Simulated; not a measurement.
### Question
HfS$_{2}$ (CdI2 type, P-3m1) is relaxed with plane-wave PAW PBE+D3(BJ). What lattice parameters of the conventional cell result?

### Answer
a = 3.606 Å, c = 5.768 Å.

### Question
Give the free coordinates with the occupied sites.

### Answer
In one choice of origin and axes:

| atom | site | symmetry | x | y | z |
|---|---|---|---|---|---|
| Hf | 1a | -3m. | 0.0000 | 0.0000 | 0.0000 |
| S | 2d | 3m. | 0.3333 | 0.6667 | 0.2525 |

### Question
Is it a metal or does it have a gap at this level?

### Answer
A gap of 0.85 eV, indirect.

Measured, for comparison: gap (eV) 1.80 [fundamental, indirect; temperature not stated; as given in Miłosz Rybak, Tomasz Woźniak, Magdalena Birowska et al., Nanomaterials (2022), arXiv:2210.12074] against 0.85; a (Å) 3.635 [temperature not stated; as given in Torbjörn Björkman, The Journal of Chemical Physics (2014), arXiv:1406.2436] against 3.606; c (Å) 5.830 [temperature not stated; as given in Torbjörn Björkman, The Journal of Chemical Physics (2014), arXiv:1406.2436] against 5.768. The calculation is for a static lattice.

The PBE+D3(BJ) relaxation kept the symmetry of its start; phonons on a q-mesh show no instability. No spin polarisation was allowed. Scalar-relativistic: spin–orbit coupling is off unless named, which matters more the heavier the elements.

Potentials: the later of the program's two PAW sets.
